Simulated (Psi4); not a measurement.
# HCN (SMILES C#N) at r2SCAN/cc-pVTZ

Aim: the vertical ionisation energy of HCN at r2SCAN/cc-pVTZ, from 2 runs. 

The calculation is run with Psi4 1.11.

1 further run of the same task is left out (set aside as unsound or not needed).

**Experimental background.**

From NIST CCCBDB, for the gas: vertical ionisation energy 13.61 eV; dipole moment 2.98 D.

How close the calculation comes is told below.

**1. The system as given**

HCN has 3 atoms, charge 0, and is taken as a singlet. As SMILES, `C#N`. The shape is that of a PBE0-D4/def2-TZVP optimisation.

Bond lengths: C1–N2 1.146 Å, C1–H3 1.069 Å. Angles: N2–C1–H3 180.0°.

**2. Energy and forces at r2SCAN/cc-pVTZ**

Input file job.in:

```
memory 1600 mb

molecule molecule1 {
  0 1
  C     -0.005600    -0.024400    -0.005600
  N      0.252000     1.061000     0.255200
  H     -0.246400    -1.036600    -0.249500
  units angstrom
  symmetry c1
}

set {
  basis                cc-pVTZ
  puream               true
  e_convergence        1e-09
  d_convergence        1e-08
  scf_type             pk
  dft_radial_points    99
  dft_spherical_points 590
}

e_tot, wfn = gradient("r2scan", return_wfn=True)
oeprop(wfn, "DIPOLE", "MULLIKEN_CHARGES", "QUADRUPOLE", title="R2SCAN")
print_variables()
```

Started as:

```console
$ psi4 job.in job.out -n 1
```

job.out:

```text
Psi4 1.11 release

gradient() will perform analytic gradient computation.

   => Loading Basis Set <=

    Name: CC-PVTZ
    Role: ORBITAL
    Keyword: BASIS

         ---------------------------------------------------------
                                   SCF
                              RKS Reference
                        1 Threads,   1525 MiB Core
         ---------------------------------------------------------

  ==> Geometry <==

    Molecular point group: c1
    Full point group: Cs

    Geometry (in Angstrom), charge = 0, multiplicity = 1:

       Center              X                  Y                   Z               Mass
    ------------   -----------------  -----------------  -----------------  -----------------
         C            0.176604492375    -0.525147176431     0.000000000000    12.000000000000
         N           -0.188630852959     0.560703044603    -0.000000000000    14.003074004430
         H            0.518103706796    -1.537767034300     0.000000000000     1.007825032230

  Running in c1 symmetry.

  Rotational constants: A = 31953316.29086  B =      1.50005  C =      1.50005 [cm^-1]
  Rotational constants: A = 957936323208.84766  B =  44970.40221  C =  44970.40009 [MHz]
  Nuclear repulsion =   24.044168574042338

  Charge       = 0
  Multiplicity = 1
  Electrons    = 14
  Nalpha       = 7
  Nbeta        = 7

  ==> Algorithm <==

  SCF Algorithm Type is PK.
  DIIS enabled.
  MOM disabled.
  Fractional occupation disabled.
  Guess Type is SAD.
  Energy threshold   = 1.00e-09
  Density threshold  = 1.00e-08
  Integral threshold = 1.00e-12

  ==> Primary Basis <==

  Basis Set: CC-PVTZ
    Blend: CC-PVTZ
    Number of shells: 26
    Number of basis functions: 74
    Number of Cartesian functions: 85
    Spherical Harmonics?: true
    Max angular momentum: 3

  ==> DFT Potential <==

   => LibXC <=

    Version 7.1.2

   => Composite Functional: R2SCAN <=

    r2SCAN Meta-GGA XC Functional  (0.1021/acs.jpclett.0c02405)

    Deriv               =              1
    GGA                 =           TRUE
    Meta                =           TRUE

    Exchange Hybrid     =          FALSE
    MP2 Hybrid          =          FALSE

   => Exchange Functionals <=

    1.0000   XC_MGGA_X_R2SCAN

   => Correlation Functionals <=

    1.0000   XC_MGGA_C_R2SCAN

   => LibXC Density Thresholds  <==

    XC_MGGA_C_R2SCAN:  1.00E-15
    XC_MGGA_X_R2SCAN:  1.00E-11

   => Molecular Quadrature <=

    Radial Scheme          =       TREUTLER
    Pruning Scheme         =           NONE
    Nuclear Scheme         =       TREUTLER

    Blocking Scheme        =         OCTREE
    BS radius alpha        =              1
    Pruning alpha          =              1
    Radial Points          =             99
    Spherical Points       =            590
    Total Points           =         168210
    Total Blocks           =           1317
    Max Points             =            256
    Max Functions          =             74
    Weights Tolerance      =       1.00E-15

  ==> Integral Setup <==

  Using in-core PK algorithm.
   Calculation information:
      Number of atoms:                   3
      Number of AO shells:              26
      Number of primitives:             60
      Number of atomic orbitals:        85
      Number of basis functions:        74

      Integral cutoff                 1.00e-12
      Number of threads:                 1

  Performing in-core PK
  Using 7703400 doubles for integral storage.
  We computed 61776 shell quartets total.
  Whereas there are 61776 unique shell quartets.

  ==> DiskJK: Disk-Based J/K Matrices <==

    J tasked:                  Yes
    K tasked:                   No
    wK tasked:                  No
    Memory [MiB]:              281
    Schwarz Cutoff:          1E-12

  Cached 100.0% of DFT collocation blocks in 0.843 [GiB].

  Minimum eigenvalue in the overlap matrix is 1.0667027682E-03.
  Reciprocal condition number of the overlap matrix is 2.2278477594E-04.
    Using symmetric orthogonalization.

  ==> Pre-Iterations <==

  SCF Guess: Superposition of Atomic Densities via on-the-fly atomic UHF (no occupation information).

   -------------------------
    Irrep   Nso     Nmo
   -------------------------
     A         74      74
   -------------------------
    Total      74      74
   -------------------------

  ==> Iterations <==

                        Total Energy        Delta E     RMS |[F,P]|

   @RKS iter SAD:   -92.86007865405563   -9.28601e+01   0.00000e+00
   @RKS iter   1:   -93.24789859050989   -3.87820e-01   8.00688e-03 DIIS/ADIIS
   @RKS iter   2:   -92.94589129160113    3.02007e-01   1.28350e-02 DIIS/ADIIS
   @RKS iter   3:   -93.32722257738816   -3.81331e-01   5.32735e-03 DIIS/ADIIS
   @RKS iter   4:   -93.40096353405379   -7.37410e-02   5.67287e-04 DIIS/ADIIS
   @RKS iter   5:   -93.40171266342610   -7.49129e-04   1.03949e-04 DIIS/ADIIS
   @RKS iter   6:   -93.40174450689615   -3.18435e-05   1.33340e-05 DIIS
   @RKS iter   7:   -93.40174492623557   -4.19339e-07   5.62013e-07 DIIS
   @RKS iter   8:   -93.40174492698789   -7.52323e-10   1.06509e-07 DIIS
   @RKS iter   9:   -93.40174492701888   -3.09939e-11   9.70826e-09 DIIS
  Energy and wave function converged.

  ==> Post-Iterations <==

   Electrons on quadrature grid:
      Ntotal   =   14.0000000133 ; deviation = 1.331e-08

    Orbital Energies [Eh]
    ---------------------

    Doubly Occupied:

       1A    -14.184709     2A    -10.089716     3A     -0.891532
       4A     -0.578660     5A     -0.350081     6A     -0.341542
       7A     -0.341542

    Virtual:

       8A     -0.016795     9A     -0.016795    10A      0.060872
      11A      0.144520    12A      0.317510    13A      0.317510
      14A      0.373592    15A      0.443077    16A      0.513130
      17A      0.554054    18A      0.554054    19A      0.633320
      20A      0.633320    21A      0.692507    22A      0.692508
      23A      0.782646    24A      0.991497    25A      1.197973
      26A      1.197973    27A      1.210805    28A      1.210805
      29A      1.468037    30A      1.557439    31A      1.731531
      32A      1.731531    33A      1.840518    34A      2.038434
      35A      2.038434    36A      2.235041    37A      2.597348
      38A      2.683397    39A      2.683397    40A      2.716461
      41A      2.716461    42A      2.766195    43A      2.766195
      44A      2.968031    45A      2.968032    46A      3.116321
      47A      3.116322    48A      3.171099    49A      3.295735
      50A      3.295737    51A      3.644354    52A      3.644354
      53A      3.751603    54A      4.052519    55A      4.052519
      56A      4.142376    57A      4.145214    58A      4.145234
      59A      4.578699    60A      4.578703    61A      4.673759
      62A      4.673759    63A      4.801272    64A      4.801273
      65A      4.804311    66A      5.206245    67A      5.427521
      68A      5.427521    69A      5.830121    70A      6.422297
      71A      6.422298    72A      6.564817    73A      8.324966
      74A     14.759255

    Final Occupation by Irrep:
              A
    DOCC [     7 ]
    NA   [     7 ]
    NB   [     7 ]

  @RKS Final Energy:   -93.40174492701888

   => Energetics <=

    Nuclear Repulsion Energy =             24.0441685740423381
    One-Electron Energy =                -173.1444425686811996
    Two-Electron Energy =                  68.2549859299046204
    DFT Exchange-Correlation Energy =     -12.5564568622846426
    Empirical Dispersion Energy =           0.0000000000000000
    VV10 Nonlocal Energy =                  0.0000000000000000
    Total Energy =                        -93.4017449270188820

Computation Completed

Properties will be evaluated at   0.000000,   0.000000,   0.000000 [a0]

Properties computed using the SCF density matrix

 Multipole Moments:

 ------------------------------------------------------------------------------------
     Multipole            Electronic (a.u.)      Nuclear  (a.u.)        Total (a.u.)
 ------------------------------------------------------------------------------------

 L = 1.  Multiply by 2.5417464519 to convert [e a0] to [Debye]
 Dipole X            :         -0.1112609            0.4862543            0.3749934
 Dipole Y            :          0.3296950           -1.4432382           -1.1135432
 Dipole Z            :         -0.0000000            0.0000000           -0.0000000
 Magnitude           :                                                    1.1749887

 ------------------------------------------------------------------------------------

	total time  =         18 seconds =       0.30 minutes

         ------------------------------------------------------------
                                   SCF GRAD
         ------------------------------------------------------------

  ==> Geometry <==

    Molecular point group: c1
    Full point group: Cs

    Geometry (in Angstrom), charge = 0, multiplicity = 1:

       Center              X                  Y                   Z               Mass
    ------------   -----------------  -----------------  -----------------  -----------------
         C            0.176604492375    -0.525147176431     0.000000000000    12.000000000000
         N           -0.188630852959     0.560703044603    -0.000000000000    14.003074004430
         H            0.518103706796    -1.537767034300     0.000000000000     1.007825032230

  Nuclear repulsion =   24.044168574042338

  ==> Basis Set <==

  Basis Set: CC-PVTZ
    Blend: CC-PVTZ
    Number of shells: 26
    Number of basis functions: 74
    Number of Cartesian functions: 85
    Spherical Harmonics?: true
    Max angular momentum: 3

  ==> DirectJKGrad: Integral-Direct SCF Gradients <==

    Gradient:                    1
    J tasked:                  Yes
    K tasked:                   No
    wK tasked:                  No
    Integrals threads:           1
    Schwarz Cutoff:          1E-12

  ==> DFT Potential <==

   => LibXC <=

    Version 7.1.2

   => Composite Functional: R2SCAN <=

    r2SCAN Meta-GGA XC Functional  (0.1021/acs.jpclett.0c02405)

    Deriv               =              1
    GGA                 =           TRUE
    Meta                =           TRUE

    Exchange Hybrid     =          FALSE
    MP2 Hybrid          =          FALSE

   => Exchange Functionals <=

    1.0000   XC_MGGA_X_R2SCAN

   => Correlation Functionals <=

    1.0000   XC_MGGA_C_R2SCAN

   => LibXC Density Thresholds  <==

    XC_MGGA_C_R2SCAN:  1.00E-15
    XC_MGGA_X_R2SCAN:  1.00E-11

   => Molecular Quadrature <=

    Radial Scheme          =       TREUTLER
    Pruning Scheme         =           NONE
    Nuclear Scheme         =       TREUTLER

    Blocking Scheme        =         OCTREE
    BS radius alpha        =              1
    Pruning alpha          =              1
    Radial Points          =             99
    Spherical Points       =            590
    Total Points           =         168210
    Total Blocks           =           1317
    Max Points             =            256
    Max Functions          =             74
    Weights Tolerance      =       1.00E-15

  -Total Gradient:
     Atom            X                  Y                   Z
    ------   -----------------  -----------------  -----------------
       1       -0.003605860714     0.010561169642    -0.000000000000
       2        0.003085075961    -0.009096631416     0.000000000000
       3        0.000478787256    -0.001339532564    -0.000000000000

	total time  =          7 seconds =       0.12 minutes

Properties will be evaluated at   0.000000,   0.000000,   0.000000 [a0]

Properties computed using the R2SCAN density matrix

 Multipole Moments:

 ------------------------------------------------------------------------------------
     Multipole            Electronic (a.u.)      Nuclear  (a.u.)        Total (a.u.)
 ------------------------------------------------------------------------------------

 L = 1.  Multiply by 2.5417464519 to convert [e a0] to [Debye]
 Dipole X            :         -0.1112609            0.4862543            0.3749934
 Dipole Y            :          0.3296950           -1.4432382           -1.1135432
 Dipole Z            :         -0.0000000            0.0000000           -0.0000000
 Magnitude           :                                                    1.1749887

 L = 2.  Multiply by 1.3450342976 to convert [e a0^2] to [Debye ang]
 Quadrupole XX       :        -10.9812121            2.5163063           -8.4649058
 Quadrupole XY       :          6.9520222           -7.4761819           -0.5241597
 Quadrupole XZ       :          0.0000000            0.0000000            0.0000000
 Quadrupole YY       :        -29.2991752           22.2124522           -7.0867230
 Quadrupole YZ       :         -0.0000000           -0.0000000           -0.0000000
 Quadrupole ZZ       :         -8.6416033            0.0000000           -8.6416033
 Traceless XX        :          5.3261181           -5.7266132           -0.4004951
 Traceless YY        :        -12.9918450           13.9695327            0.9776877
 Traceless ZZ        :          7.6657269           -8.2429195           -0.5771926

 ------------------------------------------------------------------------------------
  Mulliken Charges: (a.u.)
   Center  Symbol    Alpha    Beta     Spin     Total
       1     C     3.03261  3.03261  0.00000 -0.06521
       2     N     3.53963  3.53963  0.00000 -0.07925
       3     H     0.42777  0.42777  0.00000  0.14447

   Total alpha =  7.00000, Total beta =  7.00000, Total charge = -0.00000

  Variable Map:
  ----------------------------------------------------------------------------
  "CURRENT ENERGY"              =>     -93.401744927019
  "CURRENT REFERENCE ENERGY"    =>     -93.401744927019
  "DD SOLVATION ENERGY"         =>       0.000000000000
  "DFT FUNCTIONAL TOTAL ENERGY" =>     -93.401744927019
  "DFT TOTAL ENERGY"            =>     -93.401744927019
  "DFT VV10 ENERGY"             =>       0.000000000000
  "DFT XC ENERGY"               =>     -12.556456862285
  "GRID ELECTRONS ALPHA"        =>       7.000000006656
  "GRID ELECTRONS BETA"         =>       7.000000006656
  "GRID ELECTRONS TOTAL"        =>      14.000000013312
  "NUCLEAR REPULSION ENERGY"    =>      24.044168574042
  "ONE-ELECTRON ENERGY"         =>    -173.144442568681
  "PCM POLARIZATION ENERGY"     =>       0.000000000000
  "PE ENERGY"                   =>       0.000000000000
  "SCF ITERATION ENERGY"        =>     -93.401744927019
  "SCF ITERATIONS"              =>       9.000000000000
  "SCF TOTAL ENERGY"            =>     -93.401744927019
  "TWO-ELECTRON ENERGY"         =>      68.254985929905
  "XC GRID RADIAL POINTS"       =>      99.000000000000
  "XC GRID SPHERICAL POINTS"    =>     590.000000000000
  "XC GRID TOTAL POINTS"        =>  168210.000000000000

  Array Variable Map:
  ----------------------------------------------------------------------------
  "CURRENT DIPOLE"              =>       0.374993422413 ... -0.000000000001 1 by 3
  "CURRENT GRADIENT"            =>      -0.003605860714 ... -0.000000000000 3 by 3
  "DFT TOTAL GRADIENT"          =>      -0.003605860714 ... -0.000000000000 3 by 3
  "R2SCAN DIPOLE"               =>       0.374993422413 ... -0.000000000001 1 by 3
  "R2SCAN QUADRUPOLE"           =>      -8.464905805136 ... -8.641603285719 1 by 6
  "SCF DIPOLE"                  =>       0.374993422413 ... -0.000000000001 1 by 3
  "SCF TOTAL ENERGIES"          =>     -92.860078654056 ... -93.401744927019 1 by 10
  "SCF TOTAL GRADIENT"          =>      -0.003605860714 ... -0.000000000000 3 by 3

    Psi4 run time: 0:00:25.24
```

Run time: 27 s. Hardware: 1 thread of Intel Xeon Platinum 8259CL at 2.50GHz (Skylake/Cascade Lake), shared host; peak memory 1.2 GiB.

(Part 1 of 2 ends here.)
